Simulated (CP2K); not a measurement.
# revPBE-D3(BJ)/TZV2P-MOLOPT-PBE-GTH (core potential) run of PH3 (phosphine)

What is the energy change on altering one bond length of PH3 (phosphine) at revPBE-D3(BJ)/TZV2P-MOLOPT-PBE-GTH (core potential)? 

Program for the calculation: CP2K 2026.2.

1 further run of the same task is left out (set aside as unsound or not needed).

**The experiment to reproduce.**

From NIST CCCBDB, for the gas: dipole moment 0.58 D.

The results are compared with them further down.

## Step 1: The structure to begin with

PH3: 4 atoms, total charge 0, spin state singlet. As SMILES, `P`. Geometry: relaxed at PBE0-D4/def2-TZVP.

Bond lengths: P1–H2 1.420 Å, P1–H3 1.420 Å, P1–H4 1.420 Å. Angles: H2–P1–H3 93.1°, H2–P1–H4 93.1°, H3–P1–H4 93.1°.

## Step 2: The energy at revPBE-D3(BJ)/TZV2P-MOLOPT-PBE-GTH (core potential)

Input file run.inp:

```
&FORCE_EVAL
    METHOD Quickstep
    &DFT
        BASIS_SET_FILE_NAME BASIS_MOLOPT_UZH
        POTENTIAL_FILE_NAME POTENTIAL_UZH
        &QS
            METHOD GPW
            EPS_DEFAULT 1.0E-10
        &END QS
        ! plane-wave cutoff in Ry
        &MGRID
            CUTOFF 400
            REL_CUTOFF 50
            NGRIDS 4
        &END MGRID
        &POISSON
            PERIODIC NONE
            POISSON_SOLVER MULTIPOLE
        &END POISSON
        &SCF
            SCF_GUESS ATOMIC
            EPS_SCF 1.0E-06
            MAX_SCF 50
            &OT
                MINIMIZER DIIS
                PRECONDITIONER FULL_ALL
            &END OT
            &OUTER_SCF
                EPS_SCF 1.0E-06
                MAX_SCF 8
            &END OUTER_SCF
        &END SCF
        &XC
            &XC_FUNCTIONAL
                &PBE
                    PARAMETRIZATION REVPBE
                &END PBE
            &END XC_FUNCTIONAL
            &VDW_POTENTIAL
                POTENTIAL_TYPE PAIR_POTENTIAL
                &PAIR_POTENTIAL
                    TYPE DFTD3(BJ)
                    PARAMETER_FILE_NAME dftd3.dat
                    REFERENCE_FUNCTIONAL revPBE
                    R_CUTOFF 15
                &END PAIR_POTENTIAL
            &END VDW_POTENTIAL
        &END XC
        &PRINT
            &MOMENTS
                PERIODIC F
                REFERENCE COM
                MAX_MOMENT 1
            &END MOMENTS
            &MO_CUBES
                NLUMO 1
                NHOMO -1
                WRITE_CUBE F
            &END MO_CUBES
            &HIRSHFELD OFF
            &END HIRSHFELD
        &END PRINT
    &END DFT
    &SUBSYS
        &CELL
            ABC 8.6 8.7 8.7
            PERIODIC NONE
        &END CELL
        &COORD
            P      0.346000    -0.326500    -0.332800
            H      0.630900    -0.034000     1.027000
            H     -1.005500    -0.663000    -0.057200
            H      0.028700     1.023500    -0.636900
        &END COORD
        &TOPOLOGY
            &CENTER_COORDINATES
            &END CENTER_COORDINATES
        &END TOPOLOGY
        &KIND P
            BASIS_SET TZV2P-MOLOPT-PBE-GTH-q5
            POTENTIAL GTH-PBE-q5
        &END KIND
        &KIND H
            BASIS_SET TZV2P-MOLOPT-PBE-GTH-q1
            POTENTIAL GTH-PBE-q1
        &END KIND
    &END SUBSYS
&END FORCE_EVAL
&GLOBAL
    PROJECT_NAME run
    RUN_TYPE ENERGY
    PRINT_LEVEL MEDIUM
&END GLOBAL
```

The run is started by

```
$ OMP_NUM_THREADS=1 cp2k.psmp run.inp > run.out
```

Output:

```text
CP2K| version string:                                       CP2K version 2026.2
[...]
 GLOBAL| Method name                                                        CP2K
[...]
 GLOBAL| Run type                                                         ENERGY
[...]
 DFT| Spin restricted Kohn-Sham (RKS) calculation                            RKS
 DFT| Multiplicity                                                             1
[...]
 DFT| Charge                                                                   0
[...]
 FUNCTIONAL| PBE:
[...]
 QS| Method:                                                                 GPW
[...]
 QS| Density cutoff [a.u.]:                                                200.0
[...]
 QS| Relative density cutoff [a.u.]:                                        25.0
[...]
                             - Atoms:                                          4
[...]
                             - Spherical basis functions:                     71
[...]
 Number of electrons:                                                          8
[...]
     1 OT DIIS     0.15E+00    0.9     0.18977257        -7.7601734149 -7.76E+00
[...]
    19 OT DIIS     0.15E+00    0.8     0.00000077        -8.3698713603 -9.93E-12
  *** SCF run converged in    19 steps ***
[...]
  Overlap energy of the core charge distribution:               0.00000008810837
  Self energy of the core charge distribution:                -20.61493817283689
  Core Hamiltonian energy:                                      5.00425395395007
  Hartree energy:                                               9.97043496680512
  Exchange-correlation energy:                                 -2.72584206646938
  Dispersion energy:                                           -0.00378012988317
  Total energy:                                                -8.36987136032588
[...]
                     Mulliken Population Analysis
 #  Atom  Element  Kind  Atomic population                           Net charge
       1     P        1          5.025098                             -0.025098
       2     H        2          0.991666                              0.008334
       3     H        2          0.991566                              0.008434
       4     H        2          0.991669                              0.008331
 # Total charge                              8.000000                 -0.000000
[...]
  Dipole moment [Debye]
    X= -0.3973564E+00 Y=  0.3738189E+00 Z=  0.3810667E+00  Total=      0.6654656
[...]
 HOMO - LUMO gap [eV] :    6.683892
 ENERGY| Total FORCE_EVAL ( QS ) energy [hartree]             -8.369871360325885
[...]
```

Wall time 18 s (1 thread of Arm Neoverse V1, shared host); peak memory 0.58 GiB.

## Step 3: The distorted shape

Input file qs.inp:

```
&global
   project qs
   run_type ENERGY
   print_level MEDIUM
&end global
&force_eval
   method QS
   &dft
      basis_set_file_name BASIS_MOLOPT_UZH
      potential_file_name POTENTIAL_UZH
      charge 0
      multiplicity 1
      ! Quickstep
      &qs
         method GPW
         eps_default 1.0E-10
      &end qs
      ! plane-wave cutoff in Ry
      &mgrid
         cutoff 400
         rel_cutoff 50
         ngrids 4
      &end mgrid
      &poisson
         periodic NONE
         poisson_solver MULTIPOLE
      &end poisson
      ! SCF settings
      &scf
         scf_guess ATOMIC
         eps_scf 1.0E-06
         max_scf 150
         added_mos 10
         &diagonalization
            algorithm STANDARD
         &end diagonalization
         &mixing
            method BROYDEN_MIXING
            alpha 0.2
            nbuffer 4
         &end mixing
      &end scf
      &xc
         &xc_functional
            &pbe
               parametrization REVPBE
            &end pbe
         &end xc_functional
         &vdw_potential
            potential_type PAIR_POTENTIAL
            &pair_potential
               type DFTD3(BJ)
               parameter_file_name dftd3.dat
               reference_functional revPBE
               r_cutoff 15
            &end pair_potential
         &end vdw_potential
      &end xc
      &print
         &moments
            periodic F
            reference COM
            max_moment 1
         &end moments
         &mo ON
            energies T
            occupation_numbers T
            ndigits 6
            &each
               qs_scf 0
            &end each
            add_last NUMERIC
         &end mo
         &hirshfeld OFF
         &end hirshfeld
      &end print
   &end dft
   ! structure
   &subsys
      &cell
         abc [angstrom] 8.6 9.4 8.8
         periodic NONE
      &end cell
      &coord
         UNIT bohr
         P      0.9536465    -1.8925475    -0.3415718
         H      1.4920295    -1.3398026     2.2280778
         H     -1.6003183    -2.5284403     0.1792367
         H      0.0542351     1.9341347    -1.2035666
      &end coord
      &topology
         &center_coordinates
         &end center_coordinates
      &end topology
      &kind P
         basis_set TZV2P-MOLOPT-PBE-GTH-q5
         potential GTH-PBE-q5
      &end kind
      &kind H
         basis_set TZV2P-MOLOPT-PBE-GTH-q1
         potential GTH-PBE-q1
      &end kind
   &end subsys
&end force_eval
```

The run is started by

```
$ OMP_NUM_THREADS=1 cp2k.psmp qs.inp > qs.out
```

Output:

```text
CP2K| version string:                                       CP2K version 2026.2
[...]
 GLOBAL| Method name                                                        CP2K
[...]
 GLOBAL| Run type                                                         ENERGY
[...]
 DFT| Spin restricted Kohn-Sham (RKS) calculation                            RKS
 DFT| Multiplicity                                                             1
[...]
 DFT| Charge                                                                   0
[...]
 FUNCTIONAL| PBE:
[...]
 QS| Method:                                                                 GPW
[...]
 QS| Density cutoff [a.u.]:                                                200.0
[...]
 QS| Relative density cutoff [a.u.]:                                        25.0
[...]
                             - Atoms:                                          4
[...]
                             - Spherical basis functions:                     71
[...]
 Number of electrons:                                                          8
[...]
     1 NoMix/Diag. 0.20E+00    0.9     0.74731386        -8.0486692973 -8.05E+00
[...]
    30 Broy./Diag. 0.20E+00    1.1     0.00000092        -8.3020695735 -2.80E-06
  *** SCF run converged in    30 steps ***
[...]
  Overlap energy of the core charge distribution:               0.00000005872181
  Self energy of the core charge distribution:                -20.61493817283689
  Core Hamiltonian energy:                                      4.77609603777505
  Hartree energy:                                              10.15496940623461
  Exchange-correlation energy:                                 -2.61369853019978
  Dispersion energy:                                           -0.00449837322177
  Total energy:                                                -8.30206957352697
[...]
                     Mulliken Population Analysis
 #  Atom  Element  Kind  Atomic population                           Net charge
       1     P        1          4.970315                              0.029685
       2     H        2          0.991795                              0.008205
       3     H        2          0.991863                              0.008137
       4     H        2          1.046027                             -0.046027
 # Total charge                              8.000000                 -0.000000
[...]
  Dipole moment [Debye]
    X= -0.2506139E+00 Y= -0.4065214E+00 Z=  0.6132740E+00  Total=      0.7772850
 ENERGY| Total FORCE_EVAL ( QS ) energy [hartree]             -8.302069573526971
[...]
```

It took 33 s on 1 thread of Arm Neoverse V1, shared host; peak memory 0.9 GiB.

## Step 4: Outcome

Level: revPBE-D3(BJ)/TZV2P-MOLOPT-PBE-GTH (core potential).

| quantity | value |
| --- | --- |
| first shape: total energy | -8.36987 Eh |
| first shape: dipole moment | 0.67 D |
| first shape: HOMO energy | -6.67 eV |
| first shape: LUMO energy | 0.01 eV |
| first shape: HOMO–LUMO gap | 6.68 eV |
| first shape: dispersion energy | -9.92 kJ/mol |
| distorted shape: total energy | -8.30207 Eh |
| distorted shape: dipole moment | 0.78 D |
| distorted shape: HOMO energy | -6.81 eV |
| distorted shape: LUMO energy | -2.96 eV |
| distorted shape: HOMO–LUMO gap | 3.85 eV |
| distorted shape: dispersion energy | -11.81 kJ/mol |
| energy change with the P1–H4 bond stretched from 1.420 to 2.130 Å | 1.845 eV |

One bond (distorted shape) is far stretched, which a spin-restricted single reference describes badly; a broken-symmetry solution may lie lower. With the P1–H4 bond stretched from 1.420 to 2.130 Å the energy rises by 1.84 eV (43 kcal/mol). The first shape isn't relaxed at this level, so the change isn't measured from a minimum. A restricted reference can't describe the breaking bond well at this length. Experiment gives 0.58 D for the dipole moment (NIST CCCBDB), so the computed value is 0.09 D (15 %) too high.
